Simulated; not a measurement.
With DFT-r²SCAN with PAW potentials, CoSi in the cubic phase (P2_13; Co on 4a, Si on 4a) relaxes to a = 4.383 Å. Against the elements it lies at -46 kJ/mol-atom, with no fitted shifts.

Electronic character: metallic (no gap).

Measured, for comparison: ΔH_f (eV/atom) -0.51 [room temperature; 298 K; as given in Amanda Wang, Ryan Kingsbury, Matthew McDermott et al., Scientific Reports (2021), doi:10.1038/s41598-021-94550-5] against -0.48. The calculation is for a static lattice.

Symmetry was held in the r²SCAN relaxation. The run is not spin-polarised. The references are the lowest solids computed at this level, not always the standard phases.

Potentials: the earlier of the program's two PAW sets. The files were generated under PBE; for other functionals the program regenerates the frozen cores, and for LDA and PBEsol the local potential too.
